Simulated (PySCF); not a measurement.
**(Chloromethyl)cyclopropane (C4H7Cl): NMR shifts**

Wanted: the NMR shifts of (Chloromethyl)cyclopropane (C4H7Cl) (`ClCC1CC1`), by calculation.

The runs use PySCF 2.14.0, with density-fitted response routines of our own; the level of theory stands in each step. All values are computed, except where a source is named. Atoms count from 0, in the outputs and in this text.

## (1) Starting geometry

12 atoms, charge 0, multiplicity 1; geometry from: GFN2-xTB.

Bonds of the start (Å): Cl0–C1 1.79, C1–C2 1.50, C2–C3 1.50, C3–C4 1.50, C4–C2 1.50, C1–H5 1.09, C1–H6 1.09, C2–H7 1.08, C3–H8 1.08, C3–H9 1.08, C4–H10 1.08, C4–H11 1.08.

## (2) Shielding tensors: PBE0/pcSseg-1

The job: settings as JSON, then the geometry in Å.

```
{"job": {"kind": "nmr", "xc": "PBE0", "basis": "pcSseg-1"}, "charge": 0, "multiplicity": 1}
Cl     2.240766    -1.545187     0.360704
C      1.415807     0.040142     0.207684
C      0.110588    -0.115050    -0.514141
C     -1.009778     0.836902    -0.205974
C     -1.097822    -0.589639     0.236604
H      1.269241     0.413226     1.220986
H      2.103378     0.691677    -0.332747
H      0.217840    -0.442851    -1.540538
H     -0.839435     1.595301     0.542905
H     -1.635500     1.165525    -1.021157
H     -0.984670    -0.804963     1.287914
H     -1.789217    -1.245769    -0.268266
```

Method: GIAO PBE0/pcSseg-1 NMR shielding, non-relativistic, gas phase.

Predict these results of the whole session: ¹³C shifts against TMS (PBE0/pcSseg-1, means over atoms taken as alike); ¹H shifts against TMS (PBE0/pcSseg-1, means over atoms taken as alike); ³⁵Cl shifts against HCl (PBE0/pcSseg-1).

As calculated:

| quantity | value |
| --- | --- |
| ¹³C shifts against TMS (PBE0/pcSseg-1, means over atoms taken as alike) | 57.2, 17.7, 8.0 ppm |
| ¹H shifts against TMS (PBE0/pcSseg-1, means over atoms taken as alike) | 3.40, 1.12, 0.65, 0.26 ppm |
| ³⁵Cl shifts against HCl (PBE0/pcSseg-1) | 104 ppm |
| measured, and computed on the same scale | C2 δ 13.6, 17.7; C3 δ 5.5, 8.0 ppm |

What this shows: The most deshielded carbon is C1 (sp3 CH2 bonded to Cl), at 57.2 ppm: deshielded by the electronegative neighbour. H5, H6 (mean) (hydrogen on an sp3 CH2 bonded to Cl) lies farthest downfield among hydrogen, at 3.40 ppm; its carbon carries Cl, hence the downfield position. At PBE0/pcSseg-1: Shielding is most anisotropic at Cl0 (span 440 ppm, paramagnetic term -300 ppm). Against the measured ¹³C shifts the unscaled results are off by 3.3 ppm on average (signed mean +3.3, 2 signals). Vibration, temperature and solvent are missing from the calculation, and it holds one conformer, so part of the miss against the measured shifts is not the functional's.

**Sources of the measured values.**

From Pretsch, Buehlmann, Badertscher, Structure Determination of Organic Compounds, 4th ed. (2009), for a solution: ¹³C shift of C2 against TMS 13.6 ppm; ¹³C shift of C3, C4 against TMS 5.5 ppm.

The PBE0/pcSseg-1 NMR shielding run behind this (12 atoms in its input) took 15 s (wall time) on one thread (processor not recorded).
